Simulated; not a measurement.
In DFT-HSE06 with PAW potentials, BN in the zinc blende structure (F-43m) relaxes to a = 3.596 Å. N has 4 nearest neighbours from 1.56 Å (tetrahedral); B has 4 nearest neighbours from 1.56 Å (tetrahedral).

The Kohn–Sham gap is 5.81 eV (indirect). The valence maximum lies at Γ and the conduction minimum at X (3 equivalent valleys).

The bulk modulus is 404 GPa. Bader charges are N -2.24, B +2.24 e.

Measured, for comparison: gap (eV) 6.20 [room temperature; 300 K; as given in arXiv:1206.3780] against 5.81; a (Å) 3.593 [static lattice; 0 K; as given in Tamar Goldzak, Xiao Wang, Hong-Zhou Ye et al., The Journal of Chemical Physics (2022), arXiv:2208.04865] against 3.596; B₀ (GPa) 410 [static lattice; 0 K; as given in Daniel Mejia-Rodriguez, S. B. Trickey, Physical review. B. (2018), arXiv:1807.09216] against 404. The calculation is for a static lattice.

The cell was relaxed with HSE06 under the symmetry of its start. The hybrid was solved on a coarse mesh, the path and, where they were found, the r²SCAN edge points; its band edges are the extreme levels among these.

Potentials: the later of the program's two PAW sets.
